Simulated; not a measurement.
In PBEsol in a plane-wave PAW code, C in the graphite structure (P6_3/mmc) relaxes to a = 2.459 Å, c = 7.316 Å. C on 2b has 3 nearest neighbours from 1.42 Å (trigonal planar); C on 2c has 3 nearest neighbours from 1.42 Å (trigonal planar).

Electronic character: no gap, with almost no states at the Fermi level (zero-gap or semimetallic).

The relaxed-ion elastic constants in GPa are C11 = 975, C12 = 183, C13 = -0.6, C33 = 7.0, C44 = 1.6.

Measured, for comparison: c (Å) 6.670 [0 K or low temperature; as given in Kristian Berland, Øyvind Borck, Per Hyldgaard, Computer Physics Communications (2010), arXiv:1007.3305] against 7.316; C11 (GPa) 1110 [temperature not stated; as given in G. Savini, Y.J. Dappe, S. Öberg et al., Carbon (2010), arXiv:1008.3639] against 975; C12 (GPa) 139 [temperature not stated; as given in G. Savini, Y.J. Dappe, S. Öberg et al., Carbon (2010), arXiv:1008.3639] against 183. The calculation is for a static lattice.

Symmetry was held in the PBEsol relaxation. A crystal of weakly bound layers computed without a dispersion correction: the cell and the soft elastic constants depend strongly on that. As this level gives no gap, shear constants depend on the k-mesh and smearing (Fermi–Dirac, 0.1 eV here).

Potentials: the later of the program's two PAW sets.
